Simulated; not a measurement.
Ladder of methods for the band gap of Ga2O3 (C2/m, No. 12)

Reference value: 4.85 ± 0.1 eV (measured, room temperature, no zero-point or thermal correction, ARPES, indirect, as cited; as tabulated in Mengle et al. (2016), arXiv:1902.02681).

What do LDA, PBEsol, PBE-D3(BJ), PBE-D4, rVV10, r²SCAN, r²SCAN-D4, r²SCAN+rVV10, HSE06, PBE0 give, and how far is each from the reference?


```
level (code)           value (eV)  cell (Å³/atom)  difference (eV)
---------------------  ----------  --------------  ---------------
LDA                 2.50           10.22            -2.35
PBEsol              2.22           10.56            -2.63
PBE-D3(BJ)          2.15           10.76            -2.70
PBE-D4              2.23           10.67            -2.62
rVV10               1.80           11.05            -3.05
r²SCAN              3.03           10.50            -1.82
r²SCAN-D4           3.10           10.41            -1.75
r²SCAN+rVV10        3.05           10.42            -1.80
HSE06               4.19           10.51            -0.66
PBE0                4.90           10.51            +0.05
```

Once the reference is moved by up to 0.34 eV (a margin picked here for doubts on the reference and the settings, and for temperature and zero-point motion) and values within 0.03 eV count as equal, the nearest can be PBE0 (+0.05 eV) or HSE06 (-0.66 eV). Among them rVV10 (-3.05 eV) misses by most. Within 1 eV: HSE06, PBE0.

Semilocal Kohn–Sham gaps run low as a rule, and all computed gaps are for a static lattice, while measured ones hold electron–phonon shifts unless said otherwise. Levels without +SOC have no spin–orbit coupling; where heavier elements are present it shifts gaps, mostly down, and can invert bands.  LDA, PBEsol, PBE-D3(BJ), PBE-D4, rVV10, r²SCAN, r²SCAN-D4, r²SCAN+rVV10, HSE06, PBE0: the gap is read on the k mesh or supercell of the run alone and can be too large. LDA, PBEsol, PBE-D3(BJ), PBE-D4, rVV10, r²SCAN, r²SCAN-D4, r²SCAN+rVV10: the relaxation could not lower the start's symmetry, so the cell can be a saddle point above a distorted one. Values are at the level's own relaxed cell; HSE06 at the r²SCAN cell; PBE0 at the r²SCAN cell. K meshes differ between the levels. The program's density-functional and Hartree–Fock values are scalar-relativistic unless marked +SOC, with PAW data made under PBE.

Differences are worked out from the printed values.

The program is a quantum-chemistry and plane-wave code.
